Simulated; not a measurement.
# BF (singlet): inputs that go wrong at distance B1–F2 = 1.019 Å

4 inputs are run for BF (singlet) as typed; the log has to tell whether the result can be used and what must change.

Computed with an electronic-structure code, Gaussian basis. Level: the settings change from run to run.

32 further runs of the same task are left out: 12 for a known fault of the program, 18 that didn't finish, 2 set aside as unsound or not needed. Runs told in other sessions of the task aren't counted.

## 1. The geometry

The geometry derives from a PBE0/def2-TZVP stationary point (not a proven minimum). One bond is set to the value named and the two fragments are kept rigid.

2 atoms, charge 0, spin multiplicity 1.

Atoms are counted from 1 here; the program's logs count them from 0.

Bond lengths: B1–F2 1.019 Å.

## 2. Input 1

in.yaml reads:

```yaml
crystal:
  periodic: [false, false, false]
  atoms:
    - {symbol: B, position_ang: [0.000000, 0.000000, 0.000000]}
    - {symbol: F, position_ang: [0.000000, 0.000000, 1.019000]}
basis:
  gaussian: {orbitals: 6-31G}
correlation: {method: fic_mrcisd_q_relaxed, electrons: valence, active_space: {window: {electrons: 6, orbitals: 3}, states: [{multiplicity: 1, weights: [0.5, 1]}]}}
```

Started as:

```sh
$ dft run in.yaml --threads 1 --pin off --events-out ev --progress --plain --max-ram 2393MiB
```

Log:

```text
Functional definition: HF
  name "HF"
  cite "Fock, Z. Phys. 61, 126 (1930) doi:10.1007/BF01340294"
  parent pbe
  exchange = exact_x
  correlation = 0
345 factors; integrals over basis functions are off by at most 1.4e-7 eV
mean field evaluation 1: about -3371.5758 eV, gradient 1.7e1 eV
mean field evaluation 2: about -3371.5821 eV, gradient 1.7e1 eV
mean field evaluation 4: about -3372.0798 eV, gradient 8.4e-1 eV
mean field evaluation 8: about -3372.0817 eV, gradient 7.2e-4 eV
mean field -3372.08167617 eV, -123.9217159201 hartree, gradient 2.1e-6 eV, S^2 0.000000; 0 other end points of the search recorded, 0 dependent functions left out
reference -3372.08167617 eV, -123.9217159201 hartree; 7, 7 occupied and 11, 11 virtual orbitals, 345 factors
Error: 2 states are sought, and the space of determinants holds 1 states of this symmetry and spin
```

Run time: 0.12 s. Hardware: 1 thread of Arm Neoverse V1, shared host.

**Diagnosis.** The run stopped with an error. It says: «2 states are sought, and the space of determinants holds 1 states of this symmetry and spin». Cure: ask for fewer states or enlarge the space.

## 3. Input 2

in.yaml reads:

```yaml
crystal:
  periodic: [false, false, false]
  atoms:
    - {symbol: B, position_ang: [0.000000, 0.000000, 0.000000]}
    - {symbol: F, position_ang: [0.000000, 0.000000, 1.019000]}
basis:
  gaussian: {orbitals: aug-cc-pVDZ}
correlation: {active_space: {window: {electrons: 2, orbitals: 2}, states: [{multiplicity: 1, irrep: T2g, weights: [1]}]}}
```

Same command.

Log:

```text
Functional definition: HF
  name "HF"
  cite "Fock, Z. Phys. 61, 126 (1930) doi:10.1007/BF01340294"
  parent pbe
  exchange = exact_x
  correlation = 0
728 factors; integrals over basis functions are off by at most 1.3e-7 eV
mean field evaluation 1: about -3373.5730 eV, gradient 2.1e1 eV
mean field evaluation 2: about -3373.5764 eV, gradient 2.1e1 eV
mean field evaluation 4: about -3374.3377 eV, gradient 1.3e0 eV
mean field evaluation 8: about -3374.3437 eV, gradient 2.6e-4 eV
mean field -3374.34374936 eV, -124.0048455765 hartree, gradient 9.0e-7 eV, S^2 0.000000; 0 other end points of the search recorded, 0 dependent functions left out
reference -3374.34374936 eV, -124.0048455765 hartree; 7, 7 occupied and 39, 39 virtual orbitals, 728 factors
Error: the irrep T2g is not accepted for these orbitals, which take A1, B1, B2, A2, or 1 to 4
```

Run time: 0.39 s. Hardware: 1 thread of Arm Neoverse V1, shared host.

Diagnosis: The run stopped with an error. The symmetry label isn't among those of the (sub)group in which the program labels its orbitals. Fix: name an irrep that the log lists.

## 4. Input 3

in.yaml reads:

```yaml
crystal:
  periodic: [false, false, false]
  atoms:
    - {symbol: B, position_ang: [0.000000, 0.000000, 0.000000]}
    - {symbol: F, position_ang: [0.000000, 0.000000, 0.539255]}
basis:
  gaussian: {orbitals: def2-SVPD}
magnetization: {spin_polarized: false}
correlation: {method: ccsdt, electrons: outside_noble_gas, diis_vectors: 2}
accuracy: high
scf: {lower_state_search: off}
```

Launched as before.

Log:

```text
Functional definition: HF
  name "HF"
  cite "Fock, Z. Phys. 61, 126 (1930) doi:10.1007/BF01340294"
  parent pbe
  exchange = exact_x
  correlation = 0
these checks for a lower state are left out or cut short: stability, starts, cluster_reference, orbital_swaps, neighbouring_geometries, increment
705 factors; integrals over basis functions are off by at most 3.3e-9 eV
mean field evaluation 1: about -3249.3293 eV, gradient 4.9e1 eV
mean field evaluation 2: about -3249.3404 eV, gradient 4.9e1 eV
mean field evaluation 4: about -3252.5938 eV, gradient 2.3e0 eV
mean field evaluation 8: about -3252.6102 eV, gradient 6.0e-5 eV
mean field -3252.61019308 eV, -119.5312198975 hartree, gradient 6.8e-8 eV, S^2 0.000000; 0 other end points of the search recorded, 0 dependent functions left out
2 core orbitals not correlated: weight in the atoms' cores, before any rotation towards them, 0.992 or more for the frozen orbitals, at most 0.004 for the correlated occupied ones
reference -3252.61019308 eV, -119.5312198975 hartree; 5, 5 occupied and 36, 36 virtual orbitals, 705 factors
second order -5.68612475 eV of doubles, -0.00000000 eV of singles
cycle   1  -5.92814906 eV  change   -2.4e-1 eV  update   4.7e-2
cycle   2  -6.10659529 eV  change   -1.8e-1 eV  update   1.8e-2
cycle   3  -6.16185536 eV  change   -5.5e-2 eV  update   8.0e-3
cycle   4  -6.15424144 eV  change    7.6e-3 eV  update   1.7e-3
cycle   5  -6.15487629 eV  change   -6.3e-4 eV  update   9.2e-4
cycle   6  -6.15363616 eV  change    1.2e-3 eV  update   3.3e-4
cycle   7  -6.15330911 eV  change    3.3e-4 eV  update   1.1e-4
cycle   8  -6.15318030 eV  change    1.3e-4 eV  update   5.0e-5
cycle   9  -6.15314492 eV  change    3.5e-5 eV  update   2.2e-5
cycle  10  -6.15312732 eV  change    1.8e-5 eV  update   9.0e-6
cycle  11  -6.15312407 eV  change    3.3e-6 eV  update   5.1e-6
cycle  12  -6.15312254 eV  change    1.5e-6 eV  update   2.3e-6
cycle  13  -6.15312198 eV  change    5.5e-7 eV  update   1.2e-6
cycle  14  -6.15312195 eV  change    2.9e-8 eV  update   6.2e-7
cycle  15  -6.15312187 eV  change    8.2e-8 eV  update   2.9e-7
cycle  16  -6.15312181 eV  change    6.1e-8 eV  update   1.7e-7
cycle  17  -6.15312182 eV  change   -9.2e-9 eV  update   7.4e-8
cycle  18  -6.15312180 eV  change    2.2e-8 eV  update   4.4e-8
cycle  19  -6.15312179 eV  change    1.0e-8 eV  update   2.1e-8
cycle  20  -6.15312178 eV  change    5.5e-9 eV  update   1.3e-8
cycle  21  -6.15312179 eV  change   -9.4e-9 eV  update   1.3e-8
cycle  22  -6.15312179 eV  change    3.0e-9 eV  update   4.0e-9
cycle  23  -6.15312179 eV  change  -3.3e-10 eV  update   2.0e-9
cycle  24  -6.15312179 eV  change  -1.8e-10 eV  update  7.5e-10
Total energy: -3258.76331487 eV, -119.7573429525 hartree
Checks for a lower state left out: stability, starts, cluster_reference, orbital_swaps, neighbouring_geometries, increment
```

Wall time 5.5 s (1 thread of Arm Neoverse V1, shared host).

What is wrong: The run converged, which proves nothing about the input. The coordinates are scaled by the bohr-ångström factor. The shortest distance is 0.54 Å, against 1.02 Å in the geometry of step 1. Its energy belongs to another geometry. Cure: restore the coordinates in ångström.

## 5. Input 4

in.yaml reads:

```yaml
crystal:
  periodic: [false, false, false]
  atoms:
    - {symbol: B, position_ang: [0.000000, 0.000000, 0.000000]}
    - {symbol: F, position_ang: [0.000000, 0.000000, 1.019000]}
basis:
  gaussian: {orbitals: def2-SVP}
correlation: {method: sc_nevpt2, electrons: valence, active_space: {window: {electrons: 2, orbitals: 2}, places: [1, 2]}}
accuracy: high
scf: {omitted_lower_state_checks: [cluster_reference]}
```

Same command.

Log:

```text
Error: invalid value for `correlation.active_space`: name one of window, places and ras
```

It took 0.03 s on 1 thread of Arm Neoverse V1, shared host.

Diagnosis: The run was refused. The active space is defined twice. Cure: keep one definition.

## 6. Summary

```
input                         level                ended                                                                                            cause    time
    1  MRCISD+Q(relaxed)(6,3)/6-31G  stopped by an error      2 states are sought, and the space of determinants holds 1 states of this symmetry and spin  0.12 s
    2       CASSCF(2,2)/aug-cc-pVDZ  stopped by an error  the symmetry label isn't among those of the (sub)group in which the program labels its orbitals  0.39 s
    3        CCSDT on RHF/def2-SVPD            converged                                           the coordinates are scaled by the bohr-ångström factor   5.5 s
    4          NEVPT2(2,2)/def2-SVP              refused                                                                the active space is defined twice  0.03 s
```

2 stopped by an error, 1 converged, 1 refused. The input that converges on a wrong geometry or spin is the dangerous one: no error points at it, so geometry and ⟨S²⟩ have to be checked.
